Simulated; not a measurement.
**BH₃ (triplet): one geometry, many settings at distance B1–H3 = 3.153 Å**

Aim: run BH₃ (triplet) at one geometry under a spread of methods and options, and see what each costs and gives.

Program: an electronic-structure code, Gaussian basis. Level of theory: the settings change from run to run. These are calculated values, not measurements.

16 further runs of the same task are left out: 15 that didn't finish, 1 set aside as unsound or not needed.

## Step 1: The geometry

The geometry derives from a PBE0/def2-TZVP stationary point (not a proven minimum). One bond is set to the value named and the two fragments are kept rigid.

4 atoms, charge 0, spin multiplicity 3.

Atoms are counted from 1 here; the program's logs count them from 0.

Bond lengths: B1–H2 1.281 Å, B1–H4 1.281 Å. Angles: H2–B1–H4 49.8°.

## Step 2: CASCI(6,4)/cc-pVDZ

The input, in.yaml:

```yaml
crystal:
  periodic: [false, false, false]
  atoms:
    - {symbol: B, position_ang: [-0.202369, 0.000016, -0.024419]}
    - {symbol: H, position_ang: [0.223941, 0.539094, -1.105358]}
    - {symbol: H, position_ang: [1.722774, -0.000135, 2.472626]}
    - {symbol: H, position_ang: [0.223858, -0.539127, -1.105359]}
basis:
  gaussian: {orbitals: cc-pVDZ}
magnetization: {spin_polarized: false, initial_magnetization: 2}
correlation: {active_space: {window: {electrons: 6, orbitals: 4}, fixed_orbitals: true, states: [{multiplicity: 3, weights: [1, 0.5, 1]}]}}
```

Command:

```bash
$ dft run in.yaml --threads 1 --pin off --events-out ev --progress --plain --max-ram 2393MiB
```

The program printed:

```text
Functional definition: HF
  name "HF"
  cite "Fock, Z. Phys. 61, 126 (1930) doi:10.1007/BF01340294"
  parent pbe
  exchange = exact_x
  correlation = 0
512 factors; integrals over basis functions are off by at most 1.8e-7 eV
mean field evaluation 1: about -709.2076 eV, gradient 9.9e0 eV
mean field evaluation 2: about -709.2080 eV, gradient 9.9e0 eV
mean field evaluation 4: about -710.5477 eV, gradient 9.8e-1 eV
mean field evaluation 8: about -710.5595 eV, gradient 1.1e-3 eV
mean field evaluation 16: about -710.5238 eV, gradient 1.2e-6 eV
mean field evaluation 32: about -710.5521 eV, gradient 4.0e-1 eV
mean field -710.55948941 eV, -26.1125796014 hartree, gradient 2.1e-6 eV, S^2 2.000000; 6 other end points of the search recorded, 0 dependent functions left out
reference -710.55948941 eV, -26.1125796014 hartree; 5, 3 occupied and 24, 26 virtual orbitals, 512 factors
state -710.55948941 eV, -26.1125796014 hartree
state -709.67780180 eV, -26.0801781793 hartree
state -702.56653952 eV, -25.8188441107 hartree
Total energy: -707.18597193 eV, -25.9886051207 hartree
```

Run time: 0.15 s. Hardware: 1 thread of Arm Neoverse V2, shared host.

From the report: 6 determinants; active occupations (of the averaged states) 2.00, 1.40, 1.40, 1.20.

## Step 3: CISDT/cc-pVDZ

The input, in.yaml:

```yaml
crystal:
  periodic: [false, false, false]
  atoms:
    - {symbol: B, position_ang: [-0.202369, 0.000016, -0.024419]}
    - {symbol: H, position_ang: [0.223941, 0.539094, -1.105358]}
    - {symbol: H, position_ang: [1.722774, -0.000135, 2.472626]}
    - {symbol: H, position_ang: [0.223858, -0.539127, -1.105359]}
basis:
  gaussian: {orbitals: cc-pVDZ, point_charges: [{charge: -1.00, position_ang: [6.554, -0.140, 0.007]}]}
magnetization: {spin_polarized: false, initial_magnetization: 2}
correlation: {active_space: {ras: {orbitals: [2, 2, 24], electrons: 6, max_holes: 3, max_particles: 3}, fixed_orbitals: true}}
scf: {lower_state_search: off}
output: {forces: true}
```

Launched as before.

The program printed, shortened:

```text
Functional definition: HF
  name "HF"
  cite "Fock, Z. Phys. 61, 126 (1930) doi:10.1007/BF01340294"
  parent pbe
[...]
262 factors; integrals over basis functions are off by at most 1.4e-3 eV
[...]
mean field -710.64609172 eV, -26.1157621775 hartree, gradient 7.4e-7 eV, S^2 2.000000; 0 other end points of the search recorded, 0 dependent functions left out
reference -710.64609172 eV, -26.1157621775 hartree; 5, 3 occupied and 24, 26 virtual orbitals, 262 factors
state -713.61776507 eV, -26.2249691589 hartree
[...]
Total energy: -713.61776507 eV, -26.2249691589 hartree
Atom 0 at    -0.202369     0.000016    -0.024419 Å, force    -1.101733     0.003137     2.575129 eV/Å
Atom 1 at     0.223941     0.539094    -1.105358 Å, force     0.574264     0.211135    -1.257264 eV/Å
Atom 2 at     1.722774    -0.000135     2.472626 Å, force    -0.021340     0.000068    -0.035570 eV/Å
Atom 3 at     0.223858    -0.539127    -1.105359 Å, force     0.574071    -0.215101    -1.259492 eV/Å
Dipole moment:     0.240046    -0.001880    -0.499194 e Å
Checks for a lower state left out: starts, cluster_reference, orbital_swaps, neighbouring_geometries, increment
```

Wall time 2.4 s (1 thread of Arm Neoverse V2, shared host).

From the report: 337,808 determinants.

## Step 4: MP2 on UHF/cc-pVDZ

The input, in.yaml:

```yaml
crystal:
  periodic: [false, false, false]
  atoms:
    - {symbol: B, position_ang: [-0.202369, 0.000016, -0.024419]}
    - {symbol: H, position_ang: [0.223941, 0.539094, -1.105358]}
    - {symbol: H, position_ang: [1.722774, -0.000135, 2.472626]}
    - {symbol: H, position_ang: [0.223858, -0.539127, -1.105359]}
basis:
  gaussian: {orbitals: cc-pVDZ}
magnetization: {spin_polarized: true, initial_magnetization: 2}
correlation: {method: mp2, electrons: outside_noble_gas}
output: {forces: true}
```

The command is unchanged.

The program printed, shortened:

```text
Functional definition: HF
  name "HF"
  cite "Fock, Z. Phys. 61, 126 (1930) doi:10.1007/BF01340294"
  parent pbe
[...]
262 factors; integrals over basis functions are off by at most 1.4e-3 eV
[...]
mean field -710.94156269 eV, -26.1266205352 hartree, gradient 2.8e-6 eV, S^2 2.972709; 11 other end points of the search recorded, 0 dependent functions left out
1 core orbitals not correlated: weight in the atoms' cores, before any rotation towards them, 1.000 or more for the frozen orbitals, at most 0.000 for the correlated occupied ones
reference -710.94156269 eV, -26.1266205352 hartree; 4, 2 occupied and 24, 26 virtual orbitals, 262 factors
second order -1.56829547 eV of doubles, -0.00000000 eV of singles
[...]
Total energy: -712.50985816 eV, -26.1842543308 hartree
Atom 0 at    -0.202369     0.000016    -0.024419 Å, force     0.162685    -0.000012    -0.184759 eV/Å
Atom 1 at     0.223941     0.539094    -1.105358 Å, force    -0.046062     0.132212     0.144185 eV/Å
Atom 2 at     1.722774    -0.000135     2.472626 Å, force    -0.070542     0.000006    -0.103611 eV/Å
Atom 3 at     0.223858    -0.539127    -1.105359 Å, force    -0.046082    -0.132205     0.144185 eV/Å
Dipole moment:     0.103402    -0.000008    -0.307507 e Å
```

Wall time 0.27 s (1 thread of Arm Neoverse V2, shared host).

From the report: ⟨S²⟩ of the determinant 2.973 (pure triplet: 2.00). The determinant is far from a pure spin state, so its energy mixes those of several spin states (harmless only where they are near-degenerate, as at dissociation).

## Step 5: BCCD(T) on UHF/cc-pVDZ

Changes to in.yaml since step 4:

```diff
@@ -10,3 +10,2 @@
 magnetization: {spin_polarized: true, initial_magnetization: 2}
-correlation: {method: mp2, electrons: outside_noble_gas}
-output: {forces: true}
+correlation: {method: bccd_t, electrons: outside_noble_gas}
```

Same command.

The program printed, shortened:

```text
Functional definition: HF
  name "HF"
  cite "Fock, Z. Phys. 61, 126 (1930) doi:10.1007/BF01340294"
  parent pbe
[...]
262 factors; integrals over basis functions are off by at most 1.4e-3 eV
[...]
mean field -710.94156269 eV, -26.1266205352 hartree, gradient 2.8e-6 eV, S^2 2.972709; 20 other end points of the search recorded, 0 dependent functions left out
determinant -710.94156269 eV, -26.1266205352 hartree, with singles and doubles -712.93878162 eV, -26.2000169773 hartree
determinant -710.91747453 eV, -26.1257353117 hartree, with singles and doubles -713.46061003 eV, -26.2191938176 hartree
determinant -710.83285774 eV, -26.1226257021 hartree, with singles and doubles -713.41871079 eV, -26.2176540491 hartree
determinant -710.64509535 eV, -26.1157255615 hartree, with singles and doubles -713.52403478 eV, -26.2215246341 hartree
[...]
determinant -710.91747453 eV, -26.1257353117 hartree, with singles and doubles -713.51863857 eV, -26.2213263273 hartree
determinant -710.83285774 eV, -26.1226257021 hartree, with singles and doubles -713.50826255 eV, -26.2209450154 hartree
determinant -710.64509535 eV, -26.1157255615 hartree, with singles and doubles -713.53055293 eV, -26.2217641719 hartree
determinant -710.62761620 eV, -26.1150832146 hartree, with singles and doubles -713.21837894 eV, -26.2102919891 hartree
1 core orbitals not correlated: weight in the atoms' cores, before any rotation towards them, 1.000 or more for the frozen orbitals, at most 0.000 for the correlated occupied ones
reference -710.64509535 eV, -26.1157255615 hartree; 4, 2 occupied and 24, 26 virtual orbitals, 262 factors
second order -2.10848389 eV of doubles, -0.00000000 eV of singles
cycle   1  -2.88890284 eV  change   -3.4e-3 eV  update   4.7e-3
[...]
cycle  17  -2.88453567 eV  change   -2.1e-6 eV  update   4.6e-6
perturbative correction -0.07487308 eV, -0.0027515349 hartree
Total energy: -713.60450409 eV, -26.2244818269 hartree
```

It took 1.8 s on 1 thread of Arm Neoverse V2, shared host.

From the report: ⟨S²⟩ of the determinant 2.011 (pure triplet: 2.00); correlation -2.9594 eV; largest double amplitude 0.13.

## Step 6: MRCISD+Q(2,8)/cc-pVDZ

Changes to in.yaml since step 5:

```diff
@@ -9,3 +9,3 @@
   gaussian: {orbitals: cc-pVDZ}
-magnetization: {spin_polarized: true, initial_magnetization: 2}
-correlation: {method: bccd_t, electrons: outside_noble_gas}
+magnetization: {spin_polarized: false, initial_magnetization: 2}
+correlation: {method: fic_mrcisd_q, electrons: outside_noble_gas, active_space: {window: {electrons: 2, orbitals: 8}}}
```

The command is unchanged.

The program printed, shortened:

```text
Functional definition: HF
  name "HF"
  cite "Fock, Z. Phys. 61, 126 (1930) doi:10.1007/BF01340294"
  parent pbe
[...]
262 factors; integrals over basis functions are off by at most 1.4e-3 eV
[...]
mean field -710.55946739 eV, -26.1125787920 hartree, gradient 2.1e-6 eV, S^2 2.000000; 6 other end points of the search recorded, 0 dependent functions left out
reference -710.55946739 eV, -26.1125787920 hartree; 5, 3 occupied and 24, 26 virtual orbitals, 262 factors
state -710.56172492 eV, -26.1126617548 hartree
contracted CI cycle   1: correlation 0.00000000 eV, 0.0000000000 hartree, residual 1.19e1 eV
contracted CI cycle   2: correlation -2.52920274 eV, -0.0929464862 hartree, residual 3.08e0 eV
contracted CI cycle   3: correlation -2.77526992 eV, -0.1019892886 hartree, residual 1.48e0 eV
contracted CI cycle   4: correlation -2.83687378 eV, -0.1042531883 hartree, residual 8.04e-1 eV
[...]
contracted CI cycle   6: correlation -2.61780947 eV, -0.0962027235 hartree, residual 1.29e-1 eV
contracted CI cycle   7: correlation -2.61817543 eV, -0.0962161725 hartree, residual 6.80e-2 eV
contracted CI cycle   8: correlation -2.61831238 eV, -0.0962212051 hartree, residual 3.98e-2 eV
contracted CI cycle   9: correlation -2.61835555 eV, -0.0962227916 hartree, residual 2.26e-2 eV
contracted CI cycle  10: correlation -2.61836557 eV, -0.0962231600 hartree, residual 1.08e-2 eV
contracted CI cycle  11: correlation -2.61836776 eV, -0.0962232402 hartree, residual 4.53e-3 eV
contracted CI cycle  12: correlation -2.61836817 eV, -0.0962232553 hartree, residual 2.02e-3 eV
contracted CI cycle  13: correlation -2.61836825 eV, -0.0962232584 hartree, residual 9.41e-4 eV
state -710.52697015 eV, -26.1113845406 hartree; corrected -713.31890662 eV, -26.2139863134 hartree
state -710.56172492 eV, -26.1126617548 hartree; corrected -713.67476844 eV, -26.2270639939 hartree
WARN: 6 active orbitals are nearly empty or full. The corrections depend on them more than the energy does, and are more stable in an active space without them
Total energy: -713.67476844 eV, -26.2270639939 hartree
```

It took 6.5 s on 1 thread of Arm Neoverse V2, shared host.

From the report: 32 determinants; active occupations 1.00, 1.00, 0.00, 0.00, 0.00, 0.00, 0.00, 0.00. The report marks this result as in doubt.

## Step 7: The runs in one table

Where basis and cores are those of an earlier FCI/cc-pVDZ run (-713.6326 eV), and the state is the same kind, the miss against it is given. † marks a result that the program doubts.

| level | correlated | functions | energy (eV) | from FCI (meV) | time |
| --- | --- | --- | --- | --- | --- |
| CASCI(6,4)/cc-pVDZ (mean of several states) |  | 29 | -707.1860 |  | 0.15 s |
| CISDT/cc-pVDZ (beside a point charge) | valence | 29 | -713.6178 |  | 2.4 s |
| MP2 on UHF/cc-pVDZ | outside noble gas | 29 | -712.5099 | 1122.7 | 0.27 s |
| BCCD(T) on UHF/cc-pVDZ | outside noble gas | 29 | -713.6045 | 28.1 | 1.8 s |
| MRCISD+Q(2,8)/cc-pVDZ † | outside noble gas | 29 | -713.6748 | -42.2 | 6.5 s |

## Step 8: Outcome

| quantity | value |
| --- | --- |
| runs | 5 |
| quickest | CASCI(6,4)/cc-pVDZ (mean of several states), 0.15 s |
| slowest | MRCISD+Q(2,8)/cc-pVDZ †, 6.5 s |

What this shows: Total energies in different bases, with other cores or another treatment of relativity can't be set against each other. MRCISD+Q(2,8)/cc-pVDZ † took 43 times as long as CASCI(6,4)/cc-pVDZ (mean of several states); the jobs differ in more than the method. Among the correlated runs with a miss given, it spans -42 to +1123 meV.
